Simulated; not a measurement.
With the unnamed program at the LDA level (PAW), BaTiO₃ in the tetragonal phase (P4mm; Ba on 1b, Ti on 1a, O on 2c, O on 1a) relaxes to a = 3.927 Å, c = 3.975 Å. Ba has 12 nearest neighbours from 2.75 Å (cuboctahedral). Its formation energy from the elements is -3.33 eV/atom, with no fitted shifts.

The Kohn–Sham gap is 1.85 eV (indirect). The valence maximum lies at A and the conduction minimum at Γ. The electron mass is 0.38, 0.38, 7.1 mₑ (principal values). The hole mass is 0.78, 0.78, 21 mₑ (principal values).

An equation-of-state fit gives a bulk modulus of 149 GPa. Perturbation theory gives ε∞ = 6.56 (xx = yy), 6.04 (zz). Born charges are Ba +2.79, Ti +6.85, O -3.29 to -3.07 e. The phonon dispersion is unstable, down to 99i cm⁻¹. Without the LO–TO term the highest mode at Γ lies at 509 cm⁻¹.

Measured, for comparison: gap (eV) 3.26 [optical gap; temperature not stated; as given in Jiangang He, Cesare Franchini, Journal of Physics Condensed Matter (2017), arXiv:1706.08159] against 1.85 (no spin–orbit coupling). The calculation is for a static lattice.

Symmetry was held in the LDA relaxation. No spin polarisation was allowed. The references are the lowest solids computed at this level, not always the standard phases (solids in place of the gases). Spin–orbit coupling is left out wherever it is not named.

Potentials: the earlier of the program's two PAW sets. The files were generated under PBE; for other functionals the program regenerates the frozen cores, and for LDA and PBEsol the local potential too.
